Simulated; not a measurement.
# BH3+ (doublet): one geometry, many settings at distance B1–H3 = 3.127 Å, part 2 of 2

Gaussian basis; the settings change from run to run. The steps go on from the part before.

## (5) CISD/6-31G*

Contents of in.yaml:

```yaml
crystal:
  periodic: [false, false, false]
  atoms:
    - {symbol: B, position_ang: [0.000000, 0.000000, -0.074131]}
    - {symbol: H, position_ang: [0.000000, 0.717784, -1.128877]}
    - {symbol: H, position_ang: [0.000000, 0.000000, 3.052869]}
    - {symbol: H, position_ang: [0.000000, -0.717784, -1.128877]}
basis:
  gaussian: {orbitals: "6-31G*"}
total_charge: 1
magnetization: {spin_polarized: false, initial_magnetization: 1}
correlation: {active_space: {ras: {orbitals: [2, 1, 17], electrons: 5, max_holes: 2, max_particles: 2}, fixed_orbitals: true}}
accuracy: high
```

Command:

```console
dft run in.yaml --threads 1 --pin off --events-out ev --progress --plain --max-ram 2393MiB
```

Output:

```text
Functional definition: HF
  name "HF"
  cite "Fock, Z. Phys. 61, 126 (1930) doi:10.1007/BF01340294"
  parent pbe
  exchange = exact_x
  correlation = 0
405 factors; integrals over basis functions are off by at most 4.3e-9 eV
mean field evaluation 1: about -697.9982 eV, gradient 1.1e1 eV
mean field evaluation 2: about -697.9986 eV, gradient 1.1e1 eV
mean field evaluation 4: about -701.2476 eV, gradient 4.6e0 eV
mean field evaluation 8: about -701.3725 eV, gradient 1.5e-1 eV
mean field evaluation 16: about -701.3455 eV, gradient 2.0e0 eV
mean field -701.37189704 eV, -25.7749418094 hartree, gradient 3.4e-8 eV, S^2 0.750000; 2 other end points of the search recorded, 0 dependent functions left out
reference -701.37189704 eV, -25.7749418094 hartree; 4, 3 occupied and 17, 18 virtual orbitals, 405 factors
state -703.58663944 eV, -25.8563320914 hartree
Total energy: -703.58663944 eV, -25.8563320914 hartree
```

Wall time 0.33 s (1 thread of Arm Neoverse V2, shared host).

From the report: 1,043 determinants.

## (6) FCI/STO-3G

Changes to in.yaml since step 5:

```diff
@@ -8,6 +8,7 @@
 basis:
-  gaussian: {orbitals: "6-31G*"}
+  gaussian: {orbitals: STO-3G}
 total_charge: 1
 magnetization: {spin_polarized: false, initial_magnetization: 1}
-correlation: {active_space: {ras: {orbitals: [2, 1, 17], electrons: 5, max_holes: 2, max_particles: 2}, fixed_orbitals: true}}
+correlation: {method: fci, electrons: all}
 accuracy: high
+output: {forces: true}
```

Same command.

Output:

```text
Functional definition: HF
  name "HF"
  cite "Fock, Z. Phys. 61, 126 (1930) doi:10.1007/BF01340294"
  parent pbe
  exchange = exact_x
  correlation = 0
108 factors; integrals over basis functions are off by at most 9.1e-9 eV
mean field evaluation 1: about -687.8413 eV, gradient 9.8e0 eV
mean field evaluation 2: about -687.8549 eV, gradient 9.7e0 eV
mean field evaluation 4: about -692.0511 eV, gradient 4.1e0 eV
mean field evaluation 8: about -687.8520 eV, gradient 1.1e1 eV
mean field evaluation 16: about -692.1490 eV, gradient 1.8e-7 eV
mean field -692.14901509 eV, -25.4360071492 hartree, gradient 3.2e-8 eV, S^2 0.750000; 1 other end points of the search recorded, 0 dependent functions left out
mean field evaluation 32: about -693.5149 eV, gradient 8.1e-5 eV
unrestricted determinant -693.51493583 eV, -25.4862038105 hartree, S^2 1.7468
reference -692.14901509 eV, -25.4360071492 hartree; 4, 3 occupied and 4, 5 virtual orbitals, 108 factors
state -694.45730932 eV, -25.5208353975 hartree
the calculation of the forces begins
Total energy: -694.45730932 eV, -25.5208353975 hartree
Atom 0 at     0.000000     0.000000    -0.074131 Å, force     0.000000     0.000000     1.158526 eV/Å
Atom 1 at     0.000000     0.717784    -1.128877 Å, force    -0.000000     1.116936    -0.487478 eV/Å
Atom 2 at     0.000000     0.000000     3.052869 Å, force    -0.000000    -0.000000    -0.183570 eV/Å
Atom 3 at     0.000000    -0.717784    -1.128877 Å, force    -0.000000    -1.116936    -0.487478 eV/Å
Dipole moment:     0.000000     0.000000    -0.548439 e Å
```

It took 0.36 s on 1 thread of Arm Neoverse V2, shared host.

From the report: 970 determinants, symmetry B2.

## (7) CISDT/STO-3G

Changes to in.yaml since step 6:

```diff
@@ -8,6 +8,6 @@
 basis:
-  gaussian: {orbitals: STO-3G}
+  gaussian: {orbitals: STO-3G, fitting: {mean_field: def2-universal-jkfit}}
 total_charge: 1
 magnetization: {spin_polarized: false, initial_magnetization: 1}
-correlation: {method: fci, electrons: all}
+correlation: {active_space: {ras: {orbitals: [2, 1, 4], electrons: 5, max_holes: 3, max_particles: 3}, fixed_orbitals: true}}
 accuracy: high
```

Launched as before.

Output:

```text
Functional definition: HF
  name "HF"
  cite "Fock, Z. Phys. 61, 126 (1930) doi:10.1007/BF01340294"
  parent pbe
  exchange = exact_x
  correlation = 0
129 factors; integrals over basis functions are off by at most 7.8e-3 eV
mean field evaluation 1: about -687.8510 eV, gradient 9.8e0 eV
mean field evaluation 2: about -691.7154 eV, gradient 9.6e0 eV
mean field evaluation 4: about -690.0086 eV, gradient 6.0e0 eV
mean field evaluation 8: about -692.0509 eV, gradient 4.0e0 eV
mean field -692.15232245 eV, -25.4361286924 hartree, gradient 6.3e-9 eV, S^2 0.750000; 1 other end points of the search recorded, 0 dependent functions left out
reference -692.15232245 eV, -25.4361286924 hartree; 4, 3 occupied and 4, 5 virtual orbitals, 129 factors
state -694.42381882 eV, -25.5196046444 hartree
the calculation of the forces begins
Total energy: -694.42381882 eV, -25.5196046444 hartree
Atom 0 at     0.000000     0.000000    -0.074131 Å, force     0.000000    -0.000000     1.114930 eV/Å
Atom 1 at     0.000000     0.717784    -1.128877 Å, force    -0.000000     1.103583    -0.471504 eV/Å
Atom 2 at     0.000000     0.000000     3.052869 Å, force    -0.000000     0.000000    -0.171922 eV/Å
Atom 3 at     0.000000    -0.717784    -1.128877 Å, force    -0.000000    -1.103583    -0.471504 eV/Å
Dipole moment:     0.000000    -0.000000    -0.557475 e Å
```

Run time: 0.06 s. Hardware: 1 thread of Arm Neoverse V2, shared host.

From the report: 146 determinants.

## (8) CISDTQ/STO-3G

Contents of in.yaml:

```yaml
crystal:
  periodic: [false, false, false]
  atoms:
    - {symbol: B, position_ang: [0.000000, 0.000000, -0.074131]}
    - {symbol: H, position_ang: [0.000000, 0.717784, -1.128877]}
    - {symbol: H, position_ang: [0.000000, 0.000000, 3.052869]}
    - {symbol: H, position_ang: [0.000000, -0.717784, -1.128877]}
basis:
  gaussian: {orbitals: STO-3G}
total_charge: 1
magnetization: {spin_polarized: false, initial_magnetization: 1}
correlation: {active_space: {ras: {orbitals: [3, 1, 4], electrons: 7, max_holes: 4, max_particles: 4}, fixed_orbitals: true}}
scf: {lower_state_search: off}
output: {forces: true}
```

Launched as before.

Output:

```text
Functional definition: HF
  name "HF"
  cite "Fock, Z. Phys. 61, 126 (1930) doi:10.1007/BF01340294"
  parent pbe
  exchange = exact_x
  correlation = 0
these checks for a lower state are left out or cut short: starts, cluster_reference, orbital_swaps, neighbouring_geometries, increment
96 factors; integrals over basis functions are off by at most 1.4e-4 eV
mean field evaluation 1: about -687.8413 eV, gradient 9.8e0 eV
mean field evaluation 2: about -687.8549 eV, gradient 9.7e0 eV
mean field evaluation 4: about -692.0511 eV, gradient 4.1e0 eV
mean field evaluation 8: about -687.8518 eV, gradient 1.1e1 eV
mean field evaluation 16: about -692.1489 eV, gradient 3.5e-7 eV
mean field -692.14893760 eV, -25.4360043013 hartree, gradient 6.4e-6 eV, S^2 0.750000; 0 other end points of the search recorded, 0 dependent functions left out
reference -692.14893760 eV, -25.4360043013 hartree; 4, 3 occupied and 4, 5 virtual orbitals, 96 factors
state -694.45722668 eV, -25.5208323603 hartree
the calculation of the forces begins
Total energy: -694.45722668 eV, -25.5208323603 hartree
Atom 0 at     0.000000     0.000000    -0.074131 Å, force     0.000000    -0.000000     1.158360 eV/Å
Atom 1 at     0.000000     0.717784    -1.128877 Å, force    -0.000000     1.116868    -0.487422 eV/Å
Atom 2 at     0.000000     0.000000     3.052869 Å, force    -0.000000     0.000000    -0.183515 eV/Å
Atom 3 at     0.000000    -0.717784    -1.128877 Å, force    -0.000000    -1.116868    -0.487422 eV/Å
Dipole moment:     0.000000     0.000000    -0.548540 e Å
Checks for a lower state left out: starts, cluster_reference, orbital_swaps, neighbouring_geometries, increment
```

It took 0.27 s on 1 thread of Arm Neoverse V2, shared host.

From the report: 773 determinants.

## (9) MRCISD+Q(1,2)/6-31G

Contents of in.yaml:

```yaml
crystal:
  periodic: [false, false, false]
  atoms:
    - {symbol: B, position_ang: [0.000000, 0.000000, -0.074131]}
    - {symbol: H, position_ang: [0.000000, 0.717784, -1.128877]}
    - {symbol: H, position_ang: [0.000000, 0.000000, 3.052869]}
    - {symbol: H, position_ang: [0.000000, -0.717784, -1.128877]}
basis:
  gaussian: {orbitals: 6-31G}
total_charge: 1
magnetization: {spin_polarized: false, initial_magnetization: 1}
correlation: {method: fic_mrcisd_q, electrons: valence, active_space: {window: {electrons: 1, orbitals: 2}}}
scf: {lower_state_search: off}
```

Launched as before.

Output:

```text
Functional definition: HF
  name "HF"
  cite "Fock, Z. Phys. 61, 126 (1930) doi:10.1007/BF01340294"
  parent pbe
  exchange = exact_x
  correlation = 0
these checks for a lower state are left out or cut short: stability, starts, cluster_reference, orbital_swaps, neighbouring_geometries, increment
222 factors; integrals over basis functions are off by at most 4.3e-4 eV
mean field evaluation 1: about -697.8674 eV, gradient 8.9e0 eV
mean field evaluation 2: about -697.8663 eV, gradient 8.9e0 eV
mean field evaluation 4: about -700.9742 eV, gradient 5.5e0 eV
mean field evaluation 8: about -701.1345 eV, gradient 6.1e-2 eV
mean field -701.13395800 eV, -25.7661977110 hartree, gradient 2.9e-6 eV, S^2 0.750000; 0 other end points of the search recorded, 0 dependent functions left out
reference -701.13395800 eV, -25.7661977110 hartree; 4, 3 occupied and 11, 12 virtual orbitals, 222 factors
state -701.13395800 eV, -25.7661977110 hartree
contracted CI cycle   1: correlation 0.00000000 eV, 0.0000000000 hartree, residual 8.41e0 eV
contracted CI cycle   2: correlation -1.66431003 eV, -0.0611622654 hartree, residual 1.70e0 eV
contracted CI cycle   3: correlation -1.78967203 eV, -0.0657692340 hartree, residual 8.17e-1 eV
contracted CI cycle   4: correlation -1.82633481 eV, -0.0671165665 hartree, residual 5.48e-1 eV
contracted CI cycle   5: correlation -1.84147560 eV, -0.0676729800 hartree, residual 3.13e-1 eV
contracted CI cycle   6: correlation -1.84493029 eV, -0.0677999375 hartree, residual 1.27e-1 eV
contracted CI cycle   7: correlation -1.84531641 eV, -0.0678141272 hartree, residual 3.75e-2 eV
contracted CI cycle   8: correlation -1.84534491 eV, -0.0678151748 hartree, residual 1.27e-2 eV
contracted CI cycle   9: correlation -1.84534873 eV, -0.0678153149 hartree, residual 4.12e-3 eV
contracted CI cycle  10: correlation -1.84534912 eV, -0.0678153294 hartree, residual 1.47e-3 eV
contracted CI cycle  11: correlation -1.84534917 eV, -0.0678153311 hartree, residual 4.75e-4 eV
state -701.13395800 eV, -25.7661977110 hartree; corrected -703.13687976 eV, -25.8398037279 hartree
WARN: 1 active orbitals are nearly empty or full. The corrections depend on them more than the energy does, and are more stable in an active space without them
Total energy: -703.13687976 eV, -25.8398037279 hartree
Checks for a lower state left out: stability, starts, cluster_reference, orbital_swaps, neighbouring_geometries, increment
```

It took 0.15 s on 1 thread of Arm Neoverse V2, shared host.

From the report: 2 determinants; active occupations 1.00, 0.00. The report marks this result as in doubt.

## (10) HF/def2-mTZVP

Changes to in.yaml since step 9:

```diff
@@ -8,6 +8,7 @@
 basis:
-  gaussian: {orbitals: 6-31G}
+  gaussian: {orbitals: def2-mTZVP}
 total_charge: 1
 magnetization: {spin_polarized: false, initial_magnetization: 1}
-correlation: {method: fic_mrcisd_q, electrons: valence, active_space: {window: {electrons: 1, orbitals: 2}}}
+hamiltonian: {xc: hf}
 scf: {lower_state_search: off}
+output: {forces: true, orbitals: {seedname: orbitals}}
```

Same command.

Output:

```text
Functional definition: HF
  name "HF"
  cite "Fock, Z. Phys. 61, 126 (1930) doi:10.1007/BF01340294"
  parent pbe
  exchange = exact_x
  correlation = 0
these checks for a lower state are left out or cut short: stability, starts, cluster_reference, orbital_swaps, neighbouring_geometries, increment
284 factors; integrals over basis functions are off by at most 9.3e-4 eV
mean field evaluation 1: about -698.0803 eV, gradient 1.2e1 eV
mean field evaluation 2: about -698.0793 eV, gradient 1.2e1 eV
mean field evaluation 4: about -701.3829 eV, gradient 4.4e0 eV
mean field evaluation 8: about -701.5086 eV, gradient 2.7e-1 eV
mean field evaluation 16: about -701.5103 eV, gradient 5.2e-7 eV
mean field -701.51034996 eV, -25.7800298601 hartree, gradient 5.2e-7 eV, S^2 0.750000; 0 other end points of the search recorded, 0 dependent functions left out
the calculation of the forces begins
reference -701.51034996 eV, -25.7800298601 hartree; 4, 3 occupied and 24, 25 virtual orbitals, 284 factors
Total energy: -701.51034996 eV, -25.7800298601 hartree
Atom 0 at     0.000000     0.000000    -0.074131 Å, force     0.000000     0.000000    -7.670321 eV/Å
Atom 1 at     0.000000     0.717784    -1.128877 Å, force    -0.000000     3.214280     3.950213 eV/Å
Atom 2 at     0.000000     0.000000     3.052869 Å, force     0.000000    -0.000000    -0.230105 eV/Å
Atom 3 at     0.000000    -0.717784    -1.128877 Å, force     0.000000    -3.214280     3.950213 eV/Å
Dipole moment:     0.000000     0.000000     0.066819 e Å
Checks for a lower state left out: stability, starts, cluster_reference, orbital_swaps, neighbouring_geometries, increment
```

Run time: 0.12 s. Hardware: 1 thread of Arm Neoverse V2, shared host.

## (11) The runs in one table

 † marks a result that the program doubts.

| level | correlated | functions | energy (eV) | time |
| --- | --- | --- | --- | --- |
| CASCI(1,3)/6-31G |  | 15 | -701.1340 | 0.06 s |
| BCCD/def2-SVPD (on PBE orbitals) † | all | 44 | -703.8661 | 2 s |
| CCSDT on UHF/6-31G (beside a point charge) | outside noble gas | 15 | -705.2923 | 2.5 s |
| CISD/6-31G* | outside noble gas | 21 | -703.5866 | 0.33 s |
| FCI/STO-3G | all | 8 | -694.4573 | 0.36 s |
| CISDT/STO-3G | valence | 8 | -694.4238 | 0.06 s |
| CISDTQ/STO-3G | all | 8 | -694.4572 | 0.27 s |
| MRCISD+Q(1,2)/6-31G † | valence | 15 | -703.1369 | 0.15 s |
| HF/def2-mTZVP |  | 28 | -701.5103 | 0.12 s |

## (12) Outcome

What follows sums up all 2 parts.

```
quantity                                              value
    runs                                                  9
quickest                           CASCI(1,3)/6-31G, 0.06 s
 slowest  CCSDT on UHF/6-31G (beside a point charge), 2.5 s
```

**Reading.** Total energies in different bases, with other cores or another treatment of relativity can't be set against each other. CCSDT on UHF/6-31G (beside a point charge) took 42 times as long as CASCI(1,3)/6-31G; the jobs differ in more than the method.
